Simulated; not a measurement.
According to the unnamed program at the LDA level (PAW), V in the bcc (W type) structure (Im-3m) relaxes to a = 2.926 Å.

Electronic character: metallic (no gap). The magnetic state found is non-magnetic (starting moments vanished).

Measured, for comparison: a (Å) 3.021 [static lattice; 0 K; as given in Daniel Mejia-Rodriguez, S. B. Trickey, Physical review. B. (2018), arXiv:1807.09216] against 2.926. The calculation is for a static lattice.

Symmetry was held in the LDA relaxation. The workflow began spin-polarised and lost its moments.

Potentials: the later of the program's two PAW sets.
